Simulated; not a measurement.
InAs:
```yaml
crystal:
  lattice:
    - [0.00000, 3.04349, 3.04349]
    - [3.04349, 0.00000, 3.04349]
    - [3.04349, 3.04349, 0.00000]
  atoms:
    - { symbol: As, position: [0.75000, 0.75000, 0.75000] }
    - { symbol: In, position: [0.00000, 0.00000, 0.00000] }
```

Relaxed with PBEsol. Special points in fractions of this cell's reciprocal vectors: Γ (0.000, 0.000, 0.000); X (0.500, 0.000, 0.500); U (0.625, 0.250, 0.625); K (0.375, 0.375, 0.750); L (0.500, 0.500, 0.500); W (0.500, 0.250, 0.750).

### Question
List the band energies nearest the Fermi level at these points for PBEsol (plane waves, PAW).

### Answer
In eV from the Fermi level; about four levels below and three above (degenerate sets whole), none deeper than 8.9 eV; points with the same levels are listed once.

| k | below | above |
|---|---|---|
| Γ | -0.40 -0.02 -0.02 -0.02 | 3.84 3.84 3.84 |
| X | -5.80 -2.29 -2.29 | 1.46 1.97 8.93 |
| U | -5.67 -3.23 -1.92 | 2.02 4.16 7.13 |
| L | -5.72 -0.98 -0.98 | 0.82 4.61 4.61 |
| W | -5.67 -2.92 -2.83 | 4.08 4.19 4.86 |

Space group F-43m (zinc blende). The PBEsol relaxation kept the symmetry of its start. The measured gap is 0.44 eV (E0, Γ; static lattice; as given in arXiv:2302.06325), which this level misses. The Fermi level of a semimetal is unsure by some 0.05 eV on such meshes. Scalar-relativistic: spin–orbit coupling is off unless named, which matters more the heavier the elements.

Potentials: the later of the program's two PAW sets.
